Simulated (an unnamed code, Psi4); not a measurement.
Species: thiooxirane, C$_{2}$H$_{4}$S, net charge 0, singlet state. SMILES: C1CS1
Geometry from a B3LYP-D3(BJ)/def2-TZVP (unnamed code) optimisation:
```
C
H 1 1.0824
H 1 1.0824 2 114.91
C 1 1.4789 2 118.24 3 147.30
H 4 1.0824 1 118.24 2 0.00
H 4 1.0824 5 114.91 1 147.30
S 1 1.8219 2 115.22 3 -137.55
```
Charge 0, spin multiplicity 1.

B3LYP/6-31G* beside other levels, property by property. Terms: six Cartesian d functions in 6-31G* and its kin unless marked 5d; LANL2DZ with its own core potentials from Na on; non-relativistic; frozen cores in correlated levels; atomisation electronic, to ground-state atoms; dispersion terms only where a functional's name holds one; open shells spin-unrestricted; no spin-orbit coupling. Basis-set limits of correlation are two-point, X^-3; Hartree-Fock from the larger set. [CCSD(T)-MP2]/basis is that difference in the basis named. Ab initio and DFT rows: single points at B3LYP-D3(BJ) geometries (unnamed code), with unscaled harmonic terms from B3LYP/6-31G* at its own minima, enthalpies of formation by atomisation with measured atoms.

Measured values: G2/97 table in ASE (Curtiss et al.); NIST CCCBDB, as tabulated in the package chemicals; they hold spin-orbit and core effects, anharmonicity. Coupled cluster (unnamed code) is a level with limits of its own, used here on species with T1 under 0.025 (0.045 for open shells) and stable references: RI-MP2/CBS(cc-pV(T+d)Z,cc-pV(Q+d)Z)+[CCSD(T)-MP2]/cc-pV(T+d)Z.

```csv
property,B3LYP/6-31G* (unnamed code),PBE/6-31G* (unnamed code),B3LYP/LANL2DZ (unnamed code),wB97X-D/6-31G* (Psi4),to compare with
enthalpy of formation at 298 K (kcal/mol),26.1,4.3,61.6,20.3,19.6 measured
atomisation energy (kcal/mol),617.9,639.7,582.4,623.8,625.1 coupled cluster
size of the dipole moment (D),2.11,2.09,2.24,2.18,1.85 measured
```

As the rows show:
- enthalpy of formation at 298 K: B3LYP/6-31G* lies 6.5 kcal/mol above the measured value.
- atomisation energy: B3LYP/6-31G* lies 7.2 kcal/mol below coupled cluster.
- size of the dipole moment: B3LYP/6-31G* lies 0.26 D above the measured value.

The properties are those with a value to compare with, at most eight drawn at random. No case is left out for the size of its miss. Left out are saddle points of the reference geometry, anions that the best level run finds unbound, excited spin states, species near biochemistry, cases with under five habitual levels, runs that failed or whose electronic state is in doubt, and table entries that another table contradicts.
